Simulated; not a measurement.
# C₂HF₃O: reading failed and doubtful runs

3 inputs were typed for C₂HF₃O. Each is run as it stands; the log then has to tell whether the result can be used.

The runs use an electronic-structure code, Gaussian basis; the settings change from run to run.

**1. The molecule**

The geometry comes from an earlier relaxation with PBE0-D4 in a triple-zeta def2 set; it is a stationary point, not always the lowest conformer.

SMILES `OC(F)=C(F)F`, 7 atoms, charge 0, spin multiplicity 1.

Atoms are counted from 1 here; the program's logs count them from 0.

Bond lengths: O1–C2 1.337 Å, O1–H7 0.963 Å, C2–F3 1.316 Å, C2–C4 1.323 Å, C4–F5 1.328 Å, C4–F6 1.313 Å. Angles: C2–O1–H7 109.5°, O1–C2–F3 111.8°, O1–C2–C4 127.0°, F3–C2–C4 121.2°, C2–C4–F5 121.6°, C2–C4–F6 125.5°, F5–C4–F6 112.9°.

**2. Try 1**

in.yaml reads:

```yaml
crystal:
  periodic: [false, false, false]
  atoms:
    - {symbol: O, position_ang: [-0.121262, -1.006338, -1.232945]}
    - {symbol: C, position_ang: [0.138355, -0.634968, -0.005248]}
    - {symbol: F, position_ang: [0.525235, -1.607724, 0.768383]}
    - {symbol: C, position_ang: [0.006155, 0.657424, 0.561363]}
    - {symbol: F, position_ang: [-0.332284, 1.662961, -0.270647]}
    - {symbol: F, position_ang: [0.373947, 0.957998, 1.734980]}
    - {symbol: H, position_ang: [-0.471673, -0.198746, -1.747841]}
basis:
  gaussian: {orbitals: cc-pVTZ-DK, final_grid: {core_spheres: 1, valence_spheres: 1, degree: 1}}
hamiltonian: {xc: {name: wB97M-V}}
accuracy: high
output: {forces: true}
```

The run is started by

```bash
$ dft run in.yaml --threads 2 --pin off --events-out ev --progress --plain --max-ram 4352MiB
```

Output:

```text
Functional definition: wB97M-V
  name "wB97M-V"
  cite "Mardirossian & Head-Gordon, J. Chem. Phys. 144, 214110 (2016) doi:10.1063/1.4952647"
  cite "Becke, J. Chem. Phys. 107, 8554 (1997) doi:10.1063/1.475007"
  cite "Vydrov & Van Voorhis, J. Chem. Phys. 133, 244103 (2010) doi:10.1063/1.3521275"
  # Of w^i u^j: cxij and so on, Table III.
  parameter omega = 0.3/bohr
  parameter cx = 0.15
  parameter cx01 = 1.007
  parameter cx10 = 0.259
  parameter css00 = 0.443
  parameter css04 = -1.437
  parameter css10 = -4.535
  parameter css20 = -3.390
  parameter css43 = 4.278
  parameter cos00 = 1.000
  parameter cos10 = 1.358
  parameter cos20 = 2.924
  parameter cos21 = -8.812
  parameter cos60 = -1.390
  parameter cos61 = 9.142
  parameter b = 6.0
  parameter c = 0.01
  gx(w, u) = 1 - cx + cx01*u + cx10*w
  gss(w, u) = css00 + css04*u^4 + css10*w + css20*w^2 + css43*w^4*u^3
  gos(w, u) = cos00 + cos10*w + (cos20 + cos21*u)*w^2 + (cos60 + cos61*u)*w^6
  exchange = spin_sum(e_x_unif_sr(omega)*gx(b97_w, b97_u_x)) + cx*exact_x_sr(omega) + exact_x_lr(omega)
  correlation = spin_sum(e_c_pw_mod_same_spin*gss(b97_w, b97_u_same))
      + integral(e_c_pw_mod_opposite_spin*gos(b97_w_opposite, b97_u_opposite)) + vv10(b, c)
3448 factors; integrals over basis functions are off by at most 1.8e-8 eV
335 factors; integrals over basis functions are off by at most 1.8e-9 eV
mean field evaluation 1: about -12293.4298 eV, gradient 4.6e1 eV
mean field evaluation 2: about -12293.3173 eV, gradient 4.8e1 eV
mean field evaluation 4: about -12296.4945 eV, gradient 1.6e0 eV
mean field evaluation 8: about -12351.4397 eV, gradient 1.1e2 eV
mean field evaluation 16: about -12372.5649 eV, gradient 5.1e0 eV
Error: SIGTERM received: run cancelled behind 21 evaluations of the mean field
```

Wall time 93 s (2 threads of Arm Neoverse V1, shared host).

**Diagnosis.** The job was cancelled at its limit on wall time, after 21 evaluations of the mean field. The suspect setting: basis.gaussian.final_grid.core_spheres is 1; basis.gaussian.final_grid.valence_spheres is 1; basis.gaussian.final_grid.degree is 1. The integration grid is far too coarse, so the exchange-correlation terms carry numerical noise. The cure: use a finer grid. Its coordinates are also moved off the relaxed structure.

**3. Try 2**

in.yaml reads:

```yaml
crystal:
  periodic: [false, false, false]
  atoms:
    - {symbol: O, position_ang: [-0.181103, -1.023823, -1.266521]}
    - {symbol: C, position_ang: [0.119707, -0.615754, 0.042667]}
    - {symbol: F, position_ang: [0.510267, -1.678724, 0.833585]}
    - {symbol: C, position_ang: [0.056166, 0.674980, 0.551553]}
    - {symbol: F, position_ang: [-0.336947, 1.753250, -0.240013]}
    - {symbol: F, position_ang: [0.359318, 1.040641, 1.845398]}
    - {symbol: H, position_ang: [-0.463043, -0.221866, -1.814549]}
basis:
  gaussian: {orbitals: ANO-RCC-VTZP}
magnetization: {spin_polarized: true, initial_magnetization: 1}
hamiltonian: {xc: {name: BHLYP}, dispersion: d3bjatm}
```

The command is unchanged.

Output:

```text
Error: a molecule whose nuclei and cores have a total charge of 48 cannot have a net charge of 0 together with 1 unpaired electrons
```

Run time: 0.05 s. Hardware: 2 threads of Arm Neoverse V1, shared host.

Diagnosis: Refused before any calculation. The number of unpaired electrons doesn't fit the electron count. Its coordinates are also moved off the relaxed structure. Fix: make charge and initial_magnetization agree: an even electron count takes an even number of unpaired electrons.

**4. Try 3**

in.yaml reads:

```yaml
crystal:
  periodic: [false, false, false]
  atoms:
    - {symbol: O, position_ang: [-0.158681, -0.897064, -1.109714]}
    - {symbol: C, position_ang: [0.104886, -0.539518, 0.037384]}
    - {symbol: F, position_ang: [0.447091, -1.470882, 0.730379]}
    - {symbol: C, position_ang: [0.049212, 0.591411, 0.483265]}
    - {symbol: F, position_ang: [-0.295229, 1.536181, -0.210297]}
    - {symbol: F, position_ang: [0.314831, 0.911800, 1.616920]}
    - {symbol: H, position_ang: [-0.405713, -0.194397, -1.589891]}
basis:
  gaussian: {orbitals: LANL2DZ}
total_charge: 1
magnetization: {spin_polarized: true, initial_magnetization: 1}
hamiltonian: {xc: {name: wB97X-V}}
accuracy: high
scf: {lower_state_search: light}
output: {forces: true}
```

Same command.

Output:

```text
Error: <dir> can't be read: No such file or directory (os error 2)
```

Wall time 0.05 s (2 threads of Arm Neoverse V1, shared host).

**Diagnosis.** The program refused the input before any cycle. Its message: «<dir> can't be read: No such file or directory (os error 2)» The basis set isn't in the library under that name. The cure: choose a basis that the program's library holds for every element. The input also asks for charge 1 and multiplicity 2, not those of the species named; set them back first. Its coordinates are also moved off the relaxed structure.

**5. How the tries ended**

```
try               level    ended                                                            cause    time
  1  wB97M-V/cc-pVTZ-DK  timeout                                                   the time limit    93 s
  2  BHLYP/ANO-RCC-VTZP  refused  the number of unpaired electrons doesn't fit the electron count  0.05 s
  3     wB97X-V/LANL2DZ  refused               the basis set isn't in the library under that name  0.05 s
```

1 timeout, 2 refused. A refusal costs next to no computing time.
